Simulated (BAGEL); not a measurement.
# C3H8 (propane): B3LYP/def2-SVP (density fitting with qzvpp-jkfit)

What is the energy change on altering one bond length of C3H8 (propane) at B3LYP/def2-SVP (density fitting with qzvpp-jkfit)? 

The calculation is run with BAGEL 1.2.2.

**What was measured.**

NIST CCCBDB quotes, for the gas: dipole moment 0.08 D.

The runs below are set against these values where they give the same quantity.

### Step 1. The molecule

C3H8: 11 atoms, total charge 0, spin state singlet. As SMILES, `CCC`. Geometry: relaxed at PBE0-D4/def2-TZVP.

Bond lengths: C1–C2 1.519 Å, C2–C3 1.519 Å, C1–H4 1.094 Å, C1–H5 1.094 Å, C1–H6 1.093 Å, C2–H7 1.095 Å, C2–H8 1.095 Å, C3–H9 1.093 Å, C3–H10 1.094 Å, C3–H11 1.094 Å. Some angles: C1–C2–C3 112.7°, C1–C2–H7 109.5°, C1–C2–H8 109.5°, C3–C2–H7 109.5°, C3–C2–H8 109.5°, C2–C1–H4 111.1°, C2–C1–H5 111.1°, C2–C1–H6 111.7°, C2–C3–H9 111.7°, C2–C3–H10 111.0°.

### Step 2. The energy at B3LYP/def2-SVP (density fitting with qzvpp-jkfit)

calc.json reads:

```json
{ "bagel": [

{
  "title": "molecule",
  "basis": "svp",
  "df_basis": "qzvpp-jkfit",
  "angstrom": true,
  "geometry": [
    { "atom": "C", "xyz": [   -0.832500,    0.724300,   -0.658500 ] },
    { "atom": "C", "xyz": [   -0.124000,    0.185100,    0.572600 ] },
    { "atom": "C", "xyz": [    0.924300,   -0.861400,    0.234500 ] },
    { "atom": "H", "xyz": [   -1.340400,   -0.077400,   -1.202300 ] },
    { "atom": "H", "xyz": [   -0.122300,    1.189000,   -1.348600 ] },
    { "atom": "H", "xyz": [   -1.581700,    1.475200,   -0.396800 ] },
    { "atom": "H", "xyz": [    0.347000,    1.012100,    1.114700 ] },
    { "atom": "H", "xyz": [   -0.861000,   -0.244700,    1.259400 ] },
    { "atom": "H", "xyz": [    1.423000,   -1.237800,    1.130800 ] },
    { "atom": "H", "xyz": [    1.692700,   -0.448800,   -0.425700 ] },
    { "atom": "H", "xyz": [    0.475000,   -1.715700,   -0.280200 ] }
  ]
},
{ "title": "ks", "xc_func": "b3lyp" },
{ "title": "print", "file": "orbitals.molden", "orbitals": true }

]}
```

The run is started by

```
$ BAGEL_NUM_THREADS=1 BAGEL calc.json > calc.out
```

Output:

```text
* using 1 threads per process

  ===============================================================
  ===============================================================

  *** Geometry ***

  { "atom" : "C", "xyz" : [     -1.573197,      1.368729,     -1.244385 ] },
  { "atom" : "C", "xyz" : [     -0.234326,      0.349788,      1.082057 ] },
  { "atom" : "C", "xyz" : [      1.746674,     -1.627810,      0.443141 ] },
  { "atom" : "H", "xyz" : [     -2.532989,     -0.146265,     -2.272018 ] },
  { "atom" : "H", "xyz" : [     -0.231114,      2.246884,     -2.548485 ] },
  { "atom" : "H", "xyz" : [     -2.988980,      2.787724,     -0.749843 ] },
  { "atom" : "H", "xyz" : [      0.655735,      1.912592,      2.106478 ] },
  { "atom" : "H", "xyz" : [     -1.627054,     -0.462416,      2.379921 ] },
  { "atom" : "H", "xyz" : [      2.689080,     -2.339103,      2.136902 ] },
  { "atom" : "H", "xyz" : [      3.198739,     -0.848109,     -0.804456 ] },
  { "atom" : "H", "xyz" : [      0.897620,     -3.242203,     -0.529501 ] },

  Number of auxiliary basis functions:      369

  Since a DF basis is specified, we compute 2- and 3-index integrals:
    o Being stored without compression. Storage requirement is 0.020 GB

  Number of basis functions:       82
  Number of electrons      :       26

    * METHOD: MOLECULE                             0.15

  *** Kohn-Sham DFT ***

    * Removing 20306 points whose weight is below 1.00e-10
    * Grid points: 143660

  === Nuclear Repulsion ===
    82.7890005473

       - DIIS with orbital gradients will be used.

  === KS iteration (b3lyp / svp) ===
      0        -94.48319891          0.14019049           0.38
      1       -101.86851375          0.12225789           0.38
      2       -100.99333130          0.17576078           0.39
      3       -117.36507198          0.06237628           0.40
      4       -118.28819106          0.04536756           0.39
      5       -118.69889730          0.03191001           0.39
      6       -119.01537118          0.01031712           0.38
      7       -119.05595953          0.00143991           0.38
      8       -119.05671225          0.00013963           0.38
      9       -119.05671798          0.00004243           0.38
     10       -119.05671863          0.00000431           0.38
     11       -119.05671864          0.00000107           0.38
     12       -119.05671864          0.00000038           0.38
     13       -119.05671864          0.00000020           0.38
     14       -119.05671864          0.00000004           0.38
     15       -119.05671864          0.00000000           0.38
    * SCF iteration converged.

    * Permanent dipole moment:
           (    0.004652,    -0.006916,    -0.021365) a.u.

    * METHOD: KS                                   7.06

    * METHOD: PRINT                                0.02

  ===============================================================
```

Wall time 7.5 s (1 thread of Arm Neoverse V1, shared host); peak memory 0.51 GiB.

### Step 3. The distorted shape at the same level

dft.json reads:

```json
{ "bagel": [

{
  "title": "molecule",
  "basis": "svp",
  "df_basis": "qzvpp-jkfit",
  "angstrom": true,
  "geometry": [
    { "atom": "C", "xyz": [      -0.233118,       0.123558,      -0.867868 ] },
    { "atom": "C", "xyz": [       0.475382,      -0.415642,       0.363232 ] },
    { "atom": "C", "xyz": [       1.523682,      -1.462142,       0.025132 ] },
    { "atom": "H", "xyz": [      -0.741018,      -0.678142,      -1.411668 ] },
    { "atom": "H", "xyz": [       0.477082,       0.588258,      -1.557968 ] },
    { "atom": "H", "xyz": [      -1.581700,       1.475200,      -0.396800 ] },
    { "atom": "H", "xyz": [       0.946382,       0.411358,       0.905332 ] },
    { "atom": "H", "xyz": [      -0.261618,      -0.845442,       1.050032 ] },
    { "atom": "H", "xyz": [       2.022382,      -1.838542,       0.921432 ] },
    { "atom": "H", "xyz": [       2.292082,      -1.049542,      -0.635068 ] },
    { "atom": "H", "xyz": [       1.074382,      -2.316442,      -0.489568 ] }
  ]
},

{
  "title": "ks",
  "xc_func": "b3lyp"
},

{
  "title": "print",
  "file": "orbitals.molden",
  "orbitals": true
}

]}
```

The run is started by

```
$ BAGEL_NUM_THREADS=1 BAGEL dft.json > dft.out
```

Output:

```text
* using 1 threads per process

  ===============================================================
  ===============================================================

  *** Geometry ***

  { "atom" : "C", "xyz" : [     -0.440529,      0.233491,     -1.640033 ] },
  { "atom" : "C", "xyz" : [      0.898342,     -0.785450,      0.686409 ] },
  { "atom" : "C", "xyz" : [      2.879342,     -2.763048,      0.047493 ] },
  { "atom" : "H", "xyz" : [     -1.400321,     -1.281503,     -2.667666 ] },
  { "atom" : "H", "xyz" : [      0.901554,      1.111647,     -2.944133 ] },
  { "atom" : "H", "xyz" : [     -2.988980,      2.787724,     -0.749843 ] },
  { "atom" : "H", "xyz" : [      1.788403,      0.777354,      1.710830 ] },
  { "atom" : "H", "xyz" : [     -0.494386,     -1.597654,      1.984273 ] },
  { "atom" : "H", "xyz" : [      3.821748,     -3.474341,      1.741254 ] },
  { "atom" : "H", "xyz" : [      4.331407,     -1.983347,     -1.200105 ] },
  { "atom" : "H", "xyz" : [      2.030288,     -4.377441,     -0.925149 ] },

  Number of auxiliary basis functions:      369

  Since a DF basis is specified, we compute 2- and 3-index integrals:
    o Being stored without compression. Storage requirement is 0.020 GB

  Number of basis functions:       82
  Number of electrons      :       26

    * METHOD: MOLECULE                             0.15

  *** Kohn-Sham DFT ***

    * Removing 19320 points whose weight is below 1.00e-10
    * Grid points: 144646

  === Nuclear Repulsion ===
    80.6376735756

       - DIIS with orbital gradients will be used.

  === KS iteration (b3lyp / svp) ===
      0        -94.39984734          0.13873388           0.38
      1       -101.15561109          0.11716845           0.38
      2       -100.66239780          0.16981505           0.37
      3       -116.64731865          0.06567632           0.39
      4       -117.97429052          0.04919613           0.38
      5       -118.41441855          0.03645366           0.38
      6       -118.82727040          0.01647184           0.38
      7       -118.88485824          0.01033362           0.38
      8       -118.93425051          0.00173187           0.38
      9       -118.93552729          0.00044978           0.38
     10       -118.93561249          0.00014608           0.38
     11       -118.93562851          0.00002537           0.38
     12       -118.93562873          0.00001041           0.38
     13       -118.93562878          0.00000296           0.38
     14       -118.93562878          0.00000120           0.38
     15       -118.93562878          0.00000017           0.38
     16       -118.93562878          0.00000018           0.38
     17       -118.93562878          0.00000001           0.38
     18       -118.93562878          0.00000001           0.38
    * SCF iteration converged.

    * Permanent dipole moment:
           (   -0.403834,     0.388663,     0.002259) a.u.

    * METHOD: KS                                   8.17

    * METHOD: PRINT                                0.02

  ===============================================================
```

It took 8.7 s on 1 thread of Arm Neoverse V1, shared host; peak memory 0.51 GiB.

### Step 4. Summary of results

At B3LYP/def2-SVP (density fitting with qzvpp-jkfit):

| quantity | value |
| --- | --- |
| first shape: total energy | -119.05672 Eh |
| first shape: dipole moment | 0.06 D |
| first shape: HOMO energy | -8.88 eV |
| first shape: LUMO energy | 1.59 eV |
| first shape: HOMO–LUMO gap | 10.47 eV |
| distorted shape: total energy | -118.93563 Eh |
| distorted shape: dipole moment | 1.42 D |
| distorted shape: HOMO energy | -7.39 eV |
| distorted shape: LUMO energy | -1.61 eV |
| distorted shape: HOMO–LUMO gap | 5.78 eV |
| energy change with the C1–H6 bond stretched from 1.093 to 1.967 Å | 3.295 eV |

**Reading.** With the C1–H6 bond stretched from 1.093 to 1.967 Å the energy rises by 3.30 eV (76 kcal/mol). The first shape isn't relaxed at this level, so the change isn't measured from a minimum. A restricted reference can't describe the breaking bond well at this length. The measured dipole moment is 0.08 D (NIST CCCBDB); the computed value is 0.02 D (27 %) too low.
